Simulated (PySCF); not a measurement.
## How well do the runs reproduce experiment for C3H3NO?

**Measured values to compare with.**

NIST CCCBDB Release 22 (SRD 101), experimental dipoles lists, for the gas: dipole moment 2.9 D.

The results are set against them at the end.

C₃H₃NO.
SMILES with atom numbers: `[cH:1]1[cH:2][n:3][o:4][cH:5]1` (hydrogens: H6 on C1; H7 on C2; H8 on C5)

Geometry (GFN2-xTB, Å), atoms numbered from 1 in this order:
```
atom  x, y, z in Å
C1     0.015    0.779    0.002
C2     1.085   -0.145    0.036
N3     0.639   -1.369    0.013
O4    -0.707   -1.304   -0.037
C5    -1.085   -0.024   -0.043
H6     0.061    1.847    0.009
H7     2.137    0.047    0.077
H8    -2.136    0.179   -0.081
```

The PySCF runs (gas phase, on this GFN2-xTB geometry; no spin–orbit coupling):

```
        level                                                              job  basis functions  wall time
PBE0/pcSseg-1  shieldings, ring-centre shieldings, charges and field gradients              100      5.8 s
  B3LYP/pcJ-1                      spin–spin couplings from 8 perturbed nuclei              165       17 s
```

Hardware: one thread of an Arm Neoverse V1, on a shared host.

## Comparison

**Dipole moment.** Measured: 2.9 D (NIST CCCBDB Release 22 (SRD 101), experimental dipoles).

```tsv
level	computed (D)	computed − measured (D)	% (from the printed values)
PBE0/pcSseg-1	2.98	+0.08	+3
B3LYP/pcJ-1	2.99	+0.09	+3
```

Closest is PBE0/pcSseg-1 (+0.08 D), furthest B3LYP/pcJ-1 (+0.09 D); one molecule doesn't rank methods. The computed dipoles belong to one fixed geometry; measured ones are averaged over vibrations unless marked μe. Magnitudes are compared, not signs.

No measured geometry was used, and the causes of the misses weren't examined.
